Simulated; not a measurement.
Task: CsI (CsCl type, Pm-3m) is relaxed with plane-wave PAW LDA. What lattice parameters of the conventional cell result?

Result: a = 4.401 Å.

Task: Is it a metal or does it have a gap at this level?

Result: A gap of 3.80 eV, indirect.

Measured, for comparison: gap (eV) 6.20 [temperature not stated; as given in arXiv:cond-mat/9809176] against 3.80 (no spin–orbit coupling). The calculation is for a static lattice.

The cell was relaxed with LDA under the symmetry of its start. Scalar-relativistic: spin–orbit coupling is off unless named, which matters more the heavier the elements.

Potentials: the later of the program's two PAW sets.
